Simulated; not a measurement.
# Band gap of cubic perovskite BaSnO₃: levels of theory against measurement

Reference value: 2.95 eV (measured, temperature not stated, not corrected to a static lattice, indirect, from the absorption edge of a single crystal; as tabulated in Kim et al. (2012), arXiv:1207.0764).

Question: Which of these levels comes closest to the reference?
A) r²SCAN+SOC
B) PBEsol+SOC
C) LDA+SOC
D) HSE06+SOC

Answer: D, HSE06+SOC

```
level (code)              value (eV)  difference (eV)
-------------------  ---------------  ---------------
LDA+SOC     0.83 (indirect)            -2.12
PBEsol+SOC  0.91 (indirect)            -2.04
r²SCAN+SOC  1.71 (indirect)            -1.24
HSE06+SOC   2.66 (indirect)            -0.29
```

Closest of the ranked levels: HSE06+SOC (-0.29 eV). Among them LDA+SOC (-2.12 eV) misses by most. Of the ranked levels only HSE06+SOC lands within 0.5 eV. All 4 levels lie below the reference.

Density-functional gaps are differences of (generalised) Kohn–Sham levels of a static lattice; semilocal ones lie below quasiparticle gaps as a rule. Measured gaps hold zero-point and thermal shifts unless a correction is named.  Values are at the measured cell. Cutoffs and k meshes differ between the levels. The program's density-functional and Hartree–Fock values are scalar-relativistic unless marked +SOC, with PAW data made under PBE.

Differences are worked out from the printed values.
